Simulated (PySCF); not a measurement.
All values below come from PBE-D3(BJ)/def2-TZVP // B3LYP-D3(BJ)/def2-SVP (PySCF).

```python
import json, numpy as np
from pyscf import gto, dft
from fastk import lowrank_exchange
atoms = """
C     -0.683059    -1.208875    -0.020338
N      0.064298    -0.044276    -0.441945
C     -0.678776     1.183352    -0.259267
C      1.379608     0.013280     0.157426
H     -1.643432    -1.259726    -0.557784
H     -0.118234    -2.126713    -0.249029
H     -0.908745    -1.216514     1.073061
H     -0.110829     2.035794    -0.664893
H     -1.639216     1.130289    -0.796381
H     -0.903876     1.407912     0.810973
H      1.354043     0.124415     1.268059
H      1.942523    -0.905720    -0.071308
H      1.945694     0.866782    -0.248576
"""
def scf(charge, spin, dm0=None):
    mol = gto.M(atom=atoms, basis='def2-tzvp', ecp={}, charge=charge, spin=spin, verbose=4, max_memory=10080)
    mf = dft.KS(mol, xc='pbe').density_fit(auxbasis="def2-universal-jkfit")
    mf.disp = 'd3bj'
    mf.grids.level = 3
    mf.conv_tol = 1e-8
    mf.max_cycle = 60
    mf.kernel(dm0)
    if not mf.converged:
        mf = mf.newton().run(mf.mo_coeff, mf.mo_occ).undo_soscf()
    return mf
mf = scf(0, 0)
lowrank_exchange(mf)  # same exchange matrices as the stock routine, built faster for response steps
e, occ = np.ravel(mf.mo_energy), np.ravel(mf.mo_occ)
ev = 27.211386245988
occupied, empty = np.sort(e[occ > 0]) * ev, np.sort(e[occ == 0]) * ev
print("highest occupied levels (eV):", np.round(occupied[-6:], 3))
print("lowest empty levels (eV):", np.round(empty[:6], 3))
res = dict(converged=bool(mf.converged), energy=mf.e_tot, dispersion=float(mf.get_dispersion()) if mf.do_disp() else 0.0, nlc=bool(mf.do_nlc()), nao=mf.mol.nao, cycles=mf.cycles,
           occupied=occupied[-8:].tolist(), empty=empty[:8].tolist(), dipole=mf.dip_moment().tolist(), s2=float(mf.spin_square()[0]),
           mulliken=mf.mulliken_pop(verbose=3)[1].tolist(), meta_lowdin=mf.mulliken_meta(verbose=3)[1].tolist())
mf.grids = dft.gen_grid.Grids(mf.mol).set(level=1).build()  # coarser grid for the response steps
for singlet, n in ((True, 6), (False, 3)):
    td = mf.TDA(); td.singlet = singlet; td.nstates = n; td.conv_tol = 1e-4; td.kernel(); td.analyze(verbose=3)
    res["singlets" if singlet else "triplets"] = dict(e=(td.e * ev).tolist(), converged=np.ravel(td.converged).tolist(), f=td.oscillator_strength().tolist() if singlet else None)
dm = mf.make_rdm1()
res["vertical"] = []
for charge, spin in [(1, 1)]:
    ion = scf(charge, spin, np.array([dm / 2, dm / 2]) if dm.ndim == 2 else dm.sum(0))
    res["vertical"].append(dict(charge=charge, spin=spin, energy=ion.e_tot, converged=bool(ion.converged), s2=float(ion.spin_square()[0]), homo=float(np.ravel(ion.mo_energy)[np.ravel(ion.mo_occ) > 0].max() * ev)))
json.dump(res, open("result.json", "w"))
```

Output (fastk is a local helper that only speeds up exchange builds; the second block of atomic charges is the meta-Löwdin one):

```
nuclear repulsion = 138.295282993415
number of shells = 80
number of NR pGTOs = 256
number of NR cGTOs = 178
basis = def2-tzvp
ecp = {}

******** <class 'pyscf.df.df_jk.DFRKS'> ********
method = DFRKS
initial guess = minao
damping factor = 0
level_shift factor = 0
DIIS = <class 'pyscf.scf.diis.CDIIS'>
diis_start_cycle = 1
diis_space = 8
diis_damp = 0
SCF conv_tol = 1e-08
SCF conv_tol_grad = None
SCF max_cycles = 60
direct_scf = False
XC library pyscf.dft.libxc version 7.1.2
    S. Lehtola, C. Steigemann, M. J. T. Oliveira, and M. A. L. Marques,  SoftwareX 7, 1–5 (2018)
XC functionals = pbe
    J. P. Perdew, K. Burke, and M. Ernzerhof,  Phys. Rev. Lett. 77, 3865 (1996)
    J. P. Perdew, K. Burke, and M. Ernzerhof,  Phys. Rev. Lett. 78, 1396 (1997)
    J. P. Perdew, K. Burke, and M. Ernzerhof,  Phys. Rev. Lett. 77, 3865 (1996)
    J. P. Perdew, K. Burke, and M. Ernzerhof,  Phys. Rev. Lett. 78, 1396 (1997)
radial grids:
    Treutler-Ahlrichs [JCP 102, 346 (1995); DOI:10.1063/1.469408] (M4) radial grids

becke partition: Becke, JCP 88, 2547 (1988); DOI:10.1063/1.454033
grids dens level: 3
symmetrized grids: False
small_rho_cutoff = 0
Initial guess from minao.
tot grids = 144528
Calc dispersion correction with DFTD3.
Parameters: xc=pbe, version=d3bj, atm=False
init E= -174.304558422913
  HOMO = -0.257081169682749  LUMO = -0.0168693557749577  gap/eV = 6.53650
cycle= 1 E= -174.23531250396  delta_E= 0.0692  |g|= 0.474  |ddm|= 2.32
  HOMO = -0.0845505242859588  LUMO = 0.0392234548941559  gap/eV = 3.36806
cycle= 2 E= -174.126235604215  delta_E= 0.109  |g|= 0.794  |ddm|= 1.71
  HOMO = -0.183360262024358  LUMO = 0.0142081003820564  gap/eV = 5.37611
cycle= 3 E= -174.296100205766  delta_E= -0.17  |g|= 0.13  |ddm|= 1.31
  HOMO = -0.170376129138248  LUMO = 0.0129840162286854  gap/eV = 4.98948
cycle= 4 E= -174.299116958337  delta_E= -0.00302  |g|= 0.0493  |ddm|= 0.119
  HOMO = -0.174280661710597  LUMO = 0.0131565294588043  gap/eV = 5.10043
cycle= 5 E= -174.299562990357  delta_E= -0.000446  |g|= 0.00794  |ddm|= 0.0361
  HOMO = -0.174212685906816  LUMO = 0.0129974062826292  gap/eV = 5.09425
cycle= 6 E= -174.299576547899  delta_E= -1.36e-05  |g|= 0.00138  |ddm|= 0.00745
  HOMO = -0.174221099947481  LUMO = 0.013027229964365  gap/eV = 5.09529
cycle= 7 E= -174.299577120714  delta_E= -5.73e-07  |g|= 0.000201  |ddm|= 0.00231
  HOMO = -0.174223427352572  LUMO = 0.0130224588256738  gap/eV = 5.09522
cycle= 8 E= -174.299577132486  delta_E= -1.18e-08  |g|= 1.24e-05  |ddm|= 0.000249
  HOMO = -0.174225860537923  LUMO = 0.013021149802583  gap/eV = 5.09525
cycle= 9 E= -174.299577132531  delta_E= -4.45e-11  |g|= 1.47e-06  |ddm|= 1.78e-05
  HOMO = -0.174225356783879  LUMO = 0.013021364526189  gap/eV = 5.09524
Extra cycle  E= -174.29957713253  delta_E= 1.14e-12  |g|= 1.63e-06  |ddm|= 4.21e-06
converged SCF energy = -174.29957713253
highest occupied levels (eV): [-9.373 -9.373 -8.743 -8.697 -8.697 -4.741]
lowest empty levels (eV): [0.354 1.707 1.707 2.04  2.04  2.053]
Calc dispersion correction with DFTD3.
Parameters: xc=pbe, version=d3bj, atm=False
Dipole moment(X, Y, Z, Debye): -0.04869,  0.03358,  0.33490
 ** Mulliken atomic charges  **
charge of    0C =     -0.28161
charge of    1N =     -0.12199
charge of    2C =     -0.28147
charge of    3C =     -0.28148
charge of    4H =      0.12003
charge of    5H =      0.12002
charge of    6H =      0.08215
charge of    7H =      0.12004
charge of    8H =      0.12007
charge of    9H =      0.08210
charge of   10H =      0.08208
charge of   11H =      0.12004
charge of   12H =      0.12003
 ** Mulliken atomic charges  **
charge of    0C =     -0.24822
charge of    1N =     -0.17557
charge of    2C =     -0.24821
charge of    3C =     -0.24821
charge of    4H =      0.11636
charge of    5H =      0.11636
charge of    6H =      0.07403
charge of    7H =      0.11636
charge of    8H =      0.11635
charge of    9H =      0.07403
charge of   10H =      0.07403
charge of   11H =      0.11635
charge of   12H =      0.11635
tot grids = 42912

******** <class 'pyscf.tdscf.rks.TDA'> for <class 'pyscf.df.df_jk.DFRKS'> ********
nstates = 6 singlet
deg_eia_thresh = 1.000e-03
wfnsym = None
conv_tol = 0.0001
eigh lindep = 1e-12
eigh level_shift = 0
eigh max_cycle = 100

Excitation energies (eV)
[5.17853714 6.49419121 6.49420939 6.8149721  6.8150539  6.99914192]

** Singlet excitation energies and oscillator strengths **
Excited State   1:      5.17854 eV    239.42 nm  f=0.0422
Excited State   2:      6.49419 eV    190.92 nm  f=0.0029
Excited State   3:      6.49421 eV    190.91 nm  f=0.0029
Excited State   4:      6.81497 eV    181.93 nm  f=0.0247
Excited State   5:      6.81505 eV    181.93 nm  f=0.0247
Excited State   6:      6.99914 eV    177.14 nm  f=0.0069

******** <class 'pyscf.tdscf.rks.TDA'> for <class 'pyscf.df.df_jk.DFRKS'> ********
nstates = 3 triplet
deg_eia_thresh = 1.000e-03
wfnsym = None
conv_tol = 0.0001
eigh lindep = 1e-12
eigh level_shift = 0
eigh max_cycle = 100

Excitation energies (eV)
[4.99900102 6.33310665 6.33317753]

** Triplet excitation energies and oscillator strengths **
Excited State   1:      4.99900 eV    248.02 nm  f=0.0000
Excited State   2:      6.33311 eV    195.77 nm  f=0.0000
Excited State   3:      6.33318 eV    195.77 nm  f=0.0000

nuclear repulsion = 138.295282993415
number of shells = 80
number of NR pGTOs = 256
number of NR cGTOs = 178
basis = def2-tzvp
ecp = {}

******** <class 'pyscf.df.df_jk.DFUKS'> ********
method = DFUKS
initial guess = minao
damping factor = 0
level_shift factor = 0
DIIS = <class 'pyscf.scf.diis.CDIIS'>
diis_start_cycle = 1
diis_space = 8
diis_damp = 0
SCF conv_tol = 1e-08
SCF conv_tol_grad = None
SCF max_cycles = 60
direct_scf = False
number electrons alpha = 17  beta = 16
XC library pyscf.dft.libxc version 7.1.2
    S. Lehtola, C. Steigemann, M. J. T. Oliveira, and M. A. L. Marques,  SoftwareX 7, 1–5 (2018)
XC functionals = pbe
    J. P. Perdew, K. Burke, and M. Ernzerhof,  Phys. Rev. Lett. 77, 3865 (1996)
    J. P. Perdew, K. Burke, and M. Ernzerhof,  Phys. Rev. Lett. 78, 1396 (1997)
    J. P. Perdew, K. Burke, and M. Ernzerhof,  Phys. Rev. Lett. 77, 3865 (1996)
    J. P. Perdew, K. Burke, and M. Ernzerhof,  Phys. Rev. Lett. 78, 1396 (1997)
radial grids:
    Treutler-Ahlrichs [JCP 102, 346 (1995); DOI:10.1063/1.469408] (M4) radial grids

becke partition: Becke, JCP 88, 2547 (1988); DOI:10.1063/1.454033
grids dens level: 3
symmetrized grids: False
small_rho_cutoff = 0
tot grids = 144528
Calc dispersion correction with DFTD3.
Parameters: xc=pbe, version=d3bj, atm=False
init E= -174.29957713253
  alpha nocc = 17  HOMO = -0.174225852313228  LUMO = 0.0130212061293449
  beta  nocc = 16  HOMO = -0.319596923277073  LUMO = -0.174225852313221

WARN: HOMO -0.174225852313228 >= LUMO -0.174225852313221

cycle= 1 E= -173.924285514503  delta_E= 0.375  |g|= 0.38  |ddm|= 0.627
  alpha nocc = 17  HOMO = -0.583958912114119  LUMO = -0.215049117608444
  beta  nocc = 16  HOMO = -0.582516878305646  LUMO = -0.549626282129079
  HOMO = -0.582516878306  LUMO = -0.549626282129  gap/eV = 0.89500
cycle= 2 E= -173.672910914832  delta_E= 0.251  |g|= 0.877  |ddm|= 0.738
  alpha nocc = 17  HOMO = -0.496318111837748  LUMO = -0.181197126697761
  beta  nocc = 16  HOMO = -0.553397050514308  LUMO = -0.442775200986969
  HOMO = -0.496318111838  LUMO = -0.442775200987  gap/eV = 1.45698
cycle= 3 E= -173.997905208264  delta_E= -0.325  |g|= 0.0675  |ddm|=  0.4
  alpha nocc = 17  HOMO = -0.48103540947378  LUMO = -0.170154504030243
  beta  nocc = 16  HOMO = -0.535856876338589  LUMO = -0.423335862057098
  HOMO = -0.481035409474  LUMO = -0.423335862057  gap/eV = 1.57008
cycle= 4 E= -173.99945282033  delta_E= -0.00155  |g|= 0.0469  |ddm|= 0.0703
  alpha nocc = 17  HOMO = -0.482114224163478  LUMO = -0.171267707724574
  beta  nocc = 16  HOMO = -0.538834979526993  LUMO = -0.421665065415819
  HOMO = -0.482114224163  LUMO = -0.421665065416  gap/eV = 1.64491
cycle= 5 E= -174.000466592732  delta_E= -0.00101  |g|= 0.00401  |ddm|= 0.0255
  alpha nocc = 17  HOMO = -0.483256772870316  LUMO = -0.171444833946005
  beta  nocc = 16  HOMO = -0.538802941146649  LUMO = -0.421518344778885
  HOMO = -0.48325677287  LUMO = -0.421518344779  gap/eV = 1.67999
cycle= 6 E= -174.000474360172  delta_E= -7.77e-06  |g|= 0.00165  |ddm|= 0.00391
  alpha nocc = 17  HOMO = -0.483603669555041  LUMO = -0.171526228738994
  beta  nocc = 16  HOMO = -0.538998767210532  LUMO = -0.421563491709836
  HOMO = -0.483603669555  LUMO = -0.42156349171  gap/eV = 1.68820
cycle= 7 E= -174.000475874134  delta_E= -1.51e-06  |g|= 0.000188  |ddm|= 0.00153
  alpha nocc = 17  HOMO = -0.483625014230459  LUMO = -0.171527147266318
  beta  nocc = 16  HOMO = -0.538982153136603  LUMO = -0.421553407404115
  HOMO = -0.48362501423  LUMO = -0.421553407404  gap/eV = 1.68905
cycle= 8 E= -174.000475900509  delta_E= -2.64e-08  |g|= 8.83e-05  |ddm|= 0.00028
  alpha nocc = 17  HOMO = -0.483626570214842  LUMO = -0.171524364048331
  beta  nocc = 16  HOMO = -0.538985396394834  LUMO = -0.421552980592569
  HOMO = -0.483626570215  LUMO = -0.421552980593  gap/eV = 1.68911
cycle= 9 E= -174.000475904878  delta_E= -4.37e-09  |g|= 3.07e-05  |ddm|= 9.73e-05
  alpha nocc = 17  HOMO = -0.483620543655956  LUMO = -0.171524541748148
  beta  nocc = 16  HOMO = -0.538982604350083  LUMO = -0.421547932580953
  HOMO = -0.483620543656  LUMO = -0.421547932581  gap/eV = 1.68908
Extra cycle  E= -174.000475904533  delta_E= 3.45e-10  |g|= 4.29e-05  |ddm|= 5.28e-05
converged SCF energy = -174.000475904533  <S^2> = 0.75278822  2S+1 = 2.0027863
```

Cost: around 2.0 core-minutes (rough).
